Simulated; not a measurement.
### Question
WSe2 in space group P6_3/mmc (No. 194; W on 2d, Se on 4f) is relaxed with PBE+D3(BJ) in a plane-wave PAW code. What lattice parameters of the conventional cell result?

### Answer
a = 3.279 Å, c = 12.786 Å.

### Question
Give the free coordinates with the occupied sites.

### Answer
In one choice of origin and axes:

```csv
atom,site,symmetry,x,y,z
W,2d,-6m2,0.6667,0.3333,0.2500
Se,4f,3m.,0.3333,0.6667,0.1183
```

### Question
Is it a metal or does it have a gap at this level?

### Answer
A gap of 0.87 eV, indirect.

Measured, for comparison: gap (eV) 1.20 [bulk 2H; room temperature; as given in Carlos M. O. Bastos, Rafael Besse, Juarez L. F. Da Silva et al., Physical Review Materials (2019), arXiv:1903.08112] against 0.87; a (Å) 3.282 [room temperature; 300 K; as given in arXiv:1605.07067] against 3.279; c (Å) 12.960 [room temperature; 300 K; as given in arXiv:1605.07067] against 12.786. The calculation is for a static lattice.

Symmetry was held in the PBE+D3(BJ) relaxation; phonons on a q-mesh show no instability. No spin polarisation was allowed. Scalar-relativistic: spin–orbit coupling is off unless named, which matters more the heavier the elements.

Potentials: the later of the program's two PAW sets.
